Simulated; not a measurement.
With plane-wave PAW PBE, Si$_{2}$W in the MoSi2 or CaC2 type structure (I4/mmm) relaxes to a = 3.229 Å, c = 7.867 Å. Against the elements it lies at -0.34 eV/atom, with no fitted shifts.

Electronic character: metallic (no gap).

The bulk modulus is 217 GPa.

Measured, for comparison: a (Å) 3.214 [temperature not stated; as given in Orest Pavlosiuk, Przemysław Wojciech Swatek, Jian-Ping Wang et al., Physical review. B. (2022), arXiv:2202.05362] against 3.229; c (Å) 7.831 [temperature not stated; as given in Orest Pavlosiuk, Przemysław Wojciech Swatek, Jian-Ping Wang et al., Physical review. B. (2022), arXiv:2202.05362] against 7.867; ΔH_f (eV/atom) -0.28 [room temperature; 298 K; as given in Amanda Wang, Ryan Kingsbury, Matthew McDermott et al., Scientific Reports (2021), doi:10.1038/s41598-021-94550-5] against -0.34. The calculation is for a static lattice.

Symmetry was held in the PBE relaxation. The run is not spin-polarised. The references are the lowest solids computed at this level, not always the standard phases. Spin–orbit coupling is left out wherever it is not named.

Potentials: the later of the program's two PAW sets.
